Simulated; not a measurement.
Q: SrVO₃ (cubic perovskite, space group No. 221) is relaxed with the unnamed program at the r²SCAN level (PAW). What lattice parameters of the conventional cell result?

A: a = 3.840 Å.

Q: Is it a metal or does it have a gap at this level?

A: No gap at this level.

Measured, for comparison: a (Å) 3.842 [temperature not stated; as given in Samuel D. Marks, Lin Lin, Peng Zuo et al., Physical Review Materials (2021), arXiv:2103.05797] against 3.840. The calculation is for a static lattice.

Space group Pm-3m (cubic perovskite). The cell was relaxed with r²SCAN under the symmetry of its start. Spin order of the final state: ferromagnetic, chosen from 5 collinear starts compared on coarse meshes (ties went to the first, and starts can fall back to one state), not a proven ground state. Other orbital occupations within this spin state were not tried. No Hubbard U is applied. The compound may be a true metal, but semilocal functionals without U, or a wrong spin order, can also close a gap. Scalar-relativistic: spin–orbit coupling is off unless named, which matters more the heavier the elements.

Potentials: the later of the program's two PAW sets.
